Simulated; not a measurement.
**C2F (quartet): one geometry, many settings at a displaced geometry (v1)**

What do other methods and options give for C2F (quartet) at this geometry, and how long do they take?

Method: the settings change from run to run; program: unnamed code, Gaussian basis.

27 further runs of the same task are left out: 6 for a known fault of the program, 11 that didn't finish, 10 set aside as unsound or not needed.

## 1. The system

The geometry is a PBE0/def2-TZVP stationary point (not a proven minimum) with its atoms shifted at random (size 0.040 Å).

3 atoms, charge 0, spin multiplicity 4.

Atoms are counted from 1 here; the program's logs count them from 0.

Bond lengths: C1–C2 1.446 Å, C2–F3 1.300 Å. Angles: C1–C2–F3 121.8°.

## 2. BCCD/6-31G

Contents of in.yaml:

```yaml
crystal:
  periodic: [false, false, false]
  atoms:
    - {symbol: C, position_ang: [-0.020581, -0.245205, 1.409284]}
    - {symbol: C, position_ang: [-0.021414, 0.473279, 0.154424]}
    - {symbol: F, position_ang: [0.026550, -0.144187, -0.988569]}
basis:
  gaussian: {orbitals: 6-31G}
magnetization: {spin_polarized: false, initial_magnetization: 3}
hamiltonian: {xc: {name: PBE}}
correlation: {method: bccd, electrons: valence}
output: {forces: true}
```

Command:

```
> dft run in.yaml --threads 1 --pin off --events-out ev --progress --plain --max-ram 2393MiB
```

Log (excerpt; [...] marks lines left out):

```text
Functional definition: PBE
  name "PBE"
  cite "Perdew, Burke & Ernzerhof, Phys. Rev. Lett. 77, 3865 (1996) doi:10.1103/PhysRevLett.77.3865"
  parent pbe
[...]
329 factors; integrals over basis functions are off by at most 2.1e-4 eV
[...]
mean field -4775.82820192 eV, -175.5084492479 hartree, gradient 5.2e-6 eV, S^2 3.750000; 6 other end points of the search recorded, 0 dependent functions left out
[...]
3 core orbitals not correlated: weight in the atoms' cores, before any rotation towards them, 1.000 or more for the frozen orbitals, at most 0.000 for the correlated occupied ones
reference -4756.85528245 eV, -174.8112073176 hartree; 9, 6 occupied and 15, 18 virtual orbitals, 329 factors
second order -7.55274664 eV of doubles, -0.76076881 eV of singles
cycle   1  -7.42992585 eV  change    8.3e-1 eV  update   1.4e-1
[...]
cycle  19  -8.01487398 eV  change    1.9e-8 eV  update   2.6e-7
[...]
Total energy: -4764.87015642 eV, -175.1057485036 hartree
Atom 0 at    -0.020581    -0.245205     1.409284 Å, force     0.016081    -0.965602     0.983015 eV/Å
Atom 1 at    -0.021414     0.473279     0.154424 Å, force    -0.151779     2.936637     1.847043 eV/Å
Atom 2 at     0.026550    -0.144187    -0.988569 Å, force     0.135698    -1.971036    -2.830057 eV/Å
Dipole moment:    -0.004748     0.156257    -0.058189 e Å
```

Wall time 4.1 s (1 thread of Arm Neoverse V1, shared host).

From the report: correlation -8.0149 eV; largest double amplitude 0.15.

## 3. CCSD on ROHF/cc-pVDZ

Contents of in.yaml:

```yaml
crystal:
  periodic: [false, false, false]
  atoms:
    - {symbol: C, position_ang: [-0.020581, -0.245205, 1.409284]}
    - {symbol: C, position_ang: [-0.021414, 0.473279, 0.154424]}
    - {symbol: F, position_ang: [0.026550, -0.144187, -0.988569]}
basis:
  gaussian: {orbitals: cc-pVDZ, point_charges: [{charge: 0.50, position_ang: [4.556, -0.040, 0.395]}]}
magnetization: {spin_polarized: false, initial_magnetization: 3}
correlation: {method: ccsd, electrons: outside_noble_gas, diis_vectors: 12}
```

Launched as before.

Log (excerpt; [...] marks lines left out):

```text
Functional definition: HF
  name "HF"
  cite "Fock, Z. Phys. 61, 126 (1930) doi:10.1007/BF01340294"
  parent pbe
[...]
394 factors; integrals over basis functions are off by at most 1.2e-3 eV
[...]
mean field -4760.02882270 eV, -174.9278327707 hartree, gradient 5.6e-6 eV, S^2 3.750000; 5 other end points of the search recorded, 0 dependent functions left out
[...]
determinant -4760.02882270 eV, -174.9278327707 hartree, with singles and doubles -4770.65376358 eV, -175.3182921464 hartree
determinant -4759.44356250 eV, -174.9063248551 hartree, with singles and doubles -4770.49295103 eV, -175.3123823942 hartree
determinant -4759.43811731 eV, -174.9061247479 hartree, with singles and doubles -4770.56216234 eV, -175.3149258628 hartree
determinant -4758.66913014 eV, -174.8778649908 hartree, with singles and doubles -4769.55087720 eV, -175.2777618194 hartree
determinant -4757.97699425 eV, -174.8524294662 hartree, with singles and doubles -4768.37629438 eV, -175.2345966968 hartree
determinant -4760.02882270 eV, -174.9278327707 hartree, with singles and doubles -4770.68517122 eV, -175.3194463557 hartree
determinant -4759.44356250 eV, -174.9063248551 hartree, with singles and doubles -4770.58790141 eV, -175.3158717563 hartree
determinant -4759.43811731 eV, -174.9061247479 hartree, with singles and doubles -4770.61864251 eV, -175.3170014706 hartree
3 core orbitals not correlated: weight in the atoms' cores, before any rotation towards them, 1.000 or more for the frozen orbitals, at most 0.000 for the correlated occupied ones
reference -4760.02882270 eV, -174.9278327707 hartree; 9, 6 occupied and 30, 33 virtual orbitals, 394 factors
second order -9.61431435 eV of doubles, -0.09533948 eV of singles
cycle   1  -10.65635099 eV  change   -2.5e-6 eV  update   4.9e-6
Total energy: -4770.68517368 eV, -175.3194464463 hartree
```

Wall time 5.5 s (1 thread of Arm Neoverse V1, shared host).

From the report: correlation -10.6564 eV; T1 0.050; largest double amplitude 0.11.

## 4. BCCD/6-31G*

Contents of in.yaml:

```yaml
crystal:
  periodic: [false, false, false]
  atoms:
    - {symbol: C, position_ang: [-0.020581, -0.245205, 1.409284]}
    - {symbol: C, position_ang: [-0.021414, 0.473279, 0.154424]}
    - {symbol: F, position_ang: [0.026550, -0.144187, -0.988569]}
basis:
  gaussian: {orbitals: "6-31G*"}
magnetization: {spin_polarized: true, initial_magnetization: 3}
hamiltonian: {xc: {name: B3LYP}}
correlation: {method: bccd, electrons: valence}
scf: {lower_state_search: off}
output: {forces: true}
```

Same command.

Log (excerpt; [...] marks lines left out):

```text
Functional definition: B3LYP
  name "B3LYP"
  cite "Stephens, Devlin, Chabalowski & Frisch, J. Phys. Chem. 98, 11623 (1994) doi:10.1021/j100096a001"
  cite "Becke, Phys. Rev. A 38, 3098 (1988) doi:10.1103/PhysRevA.38.3098"
  cite "Lee, Yang & Parr, Phys. Rev. B 37, 785 (1988) doi:10.1103/PhysRevB.37.785"
  cite "Vosko, Wilk & Nusair, Can. J. Phys. 58, 1200 (1980) doi:10.1139/p80-159"
[...]
415 factors; integrals over basis functions are off by at most 9.7e-4 eV
[...]
mean field -4782.18309767 eV, -175.7419873592 hartree, gradient 3.1e-6 eV, S^2 3.753379; 0 other end points of the search recorded, 0 dependent functions left out
3 core orbitals not correlated: weight in the atoms' cores, before any rotation towards them, 1.000 or more for the frozen orbitals, at most 0.000 for the correlated occupied ones
reference -4758.98926518 eV, -174.8896297365 hartree; 9, 6 occupied and 33, 36 virtual orbitals, 415 factors
second order -10.31209035 eV of doubles, -0.47701059 eV of singles
cycle   1  -10.20429051 eV  change    5.6e-1 eV  update   1.3e-1
[...]
cycle  19  -10.76794642 eV  change   -4.5e-7 eV  update   3.8e-7
[...]
Total energy: -4769.75721160 eV, -175.2853444688 hartree
Atom 0 at    -0.020581    -0.245205     1.409284 Å, force     0.017558    -0.535286     0.138582 eV/Å
Atom 1 at    -0.021414     0.473279     0.154424 Å, force    -0.046048     1.155766     0.083400 eV/Å
Atom 2 at     0.026550    -0.144187    -0.988569 Å, force     0.028490    -0.620480    -0.221982 eV/Å
Dipole moment:    -0.001848     0.148626    -0.180780 e Å
Checks for a lower state left out: starts, cluster_reference, orbital_swaps, neighbouring_geometries, increment
```

It took 8 s on 1 thread of Arm Neoverse V1, shared host.

From the report: ⟨S²⟩ of the determinant 3.753 (pure quartet: 3.75); correlation -10.7679 eV; largest double amplitude 0.12.

## 5. CCSD(T)/6-31++G**

Contents of in.yaml:

```yaml
crystal:
  periodic: [false, false, false]
  atoms:
    - {symbol: C, position_ang: [-0.020581, -0.245205, 1.409284]}
    - {symbol: C, position_ang: [-0.021414, 0.473279, 0.154424]}
    - {symbol: F, position_ang: [0.026550, -0.144187, -0.988569]}
basis:
  gaussian: {orbitals: "6-31++G**"}
magnetization: {spin_polarized: false, initial_magnetization: 3}
hamiltonian: {xc: {name: PBE}, pseudopotentials: {relativity: scalar}}
correlation: {method: ccsd_t, electrons: valence}
output: {forces: true}
```

The command is unchanged.

Log (excerpt; [...] marks lines left out):

```text
Functional definition: PBE
  name "PBE"
  cite "Perdew, Burke & Ernzerhof, Phys. Rev. Lett. 77, 3865 (1996) doi:10.1103/PhysRevLett.77.3865"
  parent pbe
[...]
492 factors; integrals over basis functions are off by at most 9.7e-4 eV
[...]
mean field -4780.47532263 eV, -175.6792277842 hartree, gradient 5.9e-6 eV, S^2 3.750000; 6 other end points of the search recorded, 0 dependent functions left out
[...]
3 core orbitals not correlated: weight in the atoms' cores, before any rotation towards them, 1.000 or more for the frozen orbitals, at most 0.000 for the correlated occupied ones
reference -4761.68997827 eV, -174.9888791121 hartree; 9, 6 occupied and 45, 48 virtual orbitals, 492 factors
second order -10.93057959 eV of doubles, -0.81191532 eV of singles
cycle   1  -10.74244613 eV  change    9.6e-1 eV  update   1.4e-1
[...]
cycle  18  -11.41792159 eV  change    4.3e-7 eV  update   3.7e-7
perturbative correction -0.51729407 eV, -0.0190102063 hartree
[...]
Total energy: -4773.62519393 eV, -175.4274901974 hartree
Relativity: scalar
Atom 0 at    -0.020581    -0.245205     1.409284 Å, force     0.019732    -0.618511     0.186258 eV/Å
Atom 1 at    -0.021414     0.473279     0.154424 Å, force    -0.069418     1.542977     0.484767 eV/Å
Atom 2 at     0.026550    -0.144187    -0.988569 Å, force     0.049686    -0.924465    -0.671025 eV/Å
Dipole moment:    -0.002243     0.142431    -0.151059 e Å
```

Run time: 20 s. Hardware: 1 thread of Arm Neoverse V1, shared host; peak memory 0.26 GiB.

From the report: correlation -11.9352 eV; T1 0.023; largest double amplitude 0.09. The orbitals are Kohn-Sham ones, so correlation energy and T1 don't compare with those on Hartree-Fock orbitals.

## 6. BCCD(T) on ROHF/cc-pVDZ

Contents of in.yaml:

```yaml
crystal:
  periodic: [false, false, false]
  atoms:
    - {symbol: C, position_ang: [-0.020581, -0.245205, 1.409284]}
    - {symbol: C, position_ang: [-0.021414, 0.473279, 0.154424]}
    - {symbol: F, position_ang: [0.026550, -0.144187, -0.988569]}
basis:
  gaussian: {orbitals: cc-pVDZ}
magnetization: {spin_polarized: false, initial_magnetization: 3}
correlation: {method: bccd_t, electrons: outside_noble_gas, diis_vectors: 2}
scf: {lower_state_search: off}
```

Same command.

Log (excerpt; [...] marks lines left out):

```text
Functional definition: HF
  name "HF"
  cite "Fock, Z. Phys. 61, 126 (1930) doi:10.1007/BF01340294"
  parent pbe
[...]
394 factors; integrals over basis functions are off by at most 1.2e-3 eV
[...]
mean field -4760.06605529 eV, -174.9292010434 hartree, gradient 5.7e-6 eV, S^2 3.750000; 0 other end points of the search recorded, 0 dependent functions left out
3 core orbitals not correlated: weight in the atoms' cores, before any rotation towards them, 1.000 or more for the frozen orbitals, at most 0.000 for the correlated occupied ones
reference -4760.06605529 eV, -174.9292010434 hartree; 9, 6 occupied and 30, 33 virtual orbitals, 394 factors
second order -9.60681291 eV of doubles, -0.09547310 eV of singles
cycle   1  -10.08746371 eV  change   -3.8e-1 eV  update   1.0e-1
[...]
cycle  38  -10.60128568 eV  change   -4.5e-6 eV  update   5.5e-6
perturbative correction -0.41689579 eV, -0.0153206379 hartree
Total energy: -4771.08423677 eV, -175.3341117443 hartree
Checks for a lower state left out: stability, starts, cluster_reference, orbital_swaps, neighbouring_geometries, increment
```

Wall time 2.5 s (1 thread of Arm Neoverse V1, shared host).

From the report: correlation -11.0182 eV; largest double amplitude 0.11.

## 7. CCSD(T) on UHF/cc-pVDZ

Contents of in.yaml:

```yaml
crystal:
  periodic: [false, false, false]
  atoms:
    - {symbol: C, position_ang: [-0.020581, -0.245205, 1.409284]}
    - {symbol: C, position_ang: [-0.021414, 0.473279, 0.154424]}
    - {symbol: F, position_ang: [0.026550, -0.144187, -0.988569]}
basis:
  gaussian: {orbitals: cc-pVDZ}
magnetization: {spin_polarized: true, initial_magnetization: 3}
correlation: {method: ccsd_t, electrons: outside_noble_gas}
accuracy: high
```

Same command.

Log (excerpt; [...] marks lines left out):

```text
Functional definition: HF
  name "HF"
  cite "Fock, Z. Phys. 61, 126 (1930) doi:10.1007/BF01340294"
  parent pbe
[...]
857 factors; integrals over basis functions are off by at most 3.1e-9 eV
[...]
mean field -4760.21359670 eV, -174.9346230900 hartree, gradient 2.7e-8 eV, S^2 3.760717; 10 other end points of the search recorded, 0 dependent functions left out
determinant -4760.21359670 eV, -174.9346230900 hartree, with singles and doubles -4770.68088032 eV, -175.3192886683 hartree
determinant -4759.77726193 eV, -174.9185880831 hartree, with singles and doubles -4770.23459595 eV, -175.3028880202 hartree
determinant -4759.70786707 eV, -174.9160378688 hartree, with singles and doubles -4770.53921416 eV, -175.3140825326 hartree
determinant -4759.21840022 eV, -174.8980502939 hartree, with singles and doubles -4769.48570687 eV, -175.2753668538 hartree
[...]
determinant -4760.21359670 eV, -174.9346230900 hartree, with singles and doubles -4770.71495370 eV, -175.3205408418 hartree
determinant -4759.77726193 eV, -174.9185880831 hartree, with singles and doubles -4770.55082733 eV, -175.3145093087 hartree
determinant -4759.70786707 eV, -174.9160378688 hartree, with singles and doubles -4770.65756932 eV, -175.3184320047 hartree
3 core orbitals not correlated: weight in the atoms' cores, before any rotation towards them, 1.000 or more for the frozen orbitals, at most 0.000 for the correlated occupied ones
reference -4760.21359670 eV, -174.9346230900 hartree; 9, 6 occupied and 30, 33 virtual orbitals, 857 factors
second order -9.53245809 eV of doubles, -0.00000000 eV of singles
cycle   1  -10.50136323 eV  change   -6.2e-6 eV  update   3.2e-6
[...]
cycle  18  -10.50136140 eV  change    1.0e-9 eV  update  5.6e-10
perturbative correction -0.34409175 eV, -0.0126451387 hartree
Total energy: -4771.05904985 eV, -175.3331861421 hartree
```

Run time: 15 s. Hardware: 1 thread of Arm Neoverse V1, shared host.

From the report: ⟨S²⟩ of the determinant 3.761 (pure quartet: 3.75); correlation -10.8455 eV; T1 0.049; largest double amplitude 0.11.

## 8. All runs side by side

```tsv
level	correlated	functions	energy (eV)	time
BCCD/6-31G (on PBE orbitals)	valence	27	-4764.8702	4.1 s
CCSD on ROHF/cc-pVDZ (beside a point charge)	outside noble gas	42	-4770.6852	5.5 s
BCCD/6-31G* (on B3LYP orbitals)	valence	45	-4769.7572	8 s
CCSD(T)/6-31++G** (on PBE orbitals, relativity set)	valence	57	-4773.6252	20 s
BCCD(T) on ROHF/cc-pVDZ	outside noble gas	42	-4771.0842	2.5 s
CCSD(T) on UHF/cc-pVDZ	outside noble gas	42	-4771.0590	15 s
```

## 9. What came out

| quantity | value |
| --- | --- |
| runs | 6 |
| quickest | BCCD(T) on ROHF/cc-pVDZ, 2.5 s |
| slowest | CCSD(T)/6-31++G** (on PBE orbitals, relativity set), 20 s |

**Reading.** Total energies in different bases, with other cores or another treatment of relativity can't be set against each other. CCSD(T)/6-31++G** (on PBE orbitals, relativity set) took 8 times as long as BCCD(T) on ROHF/cc-pVDZ; the jobs differ in more than the method.
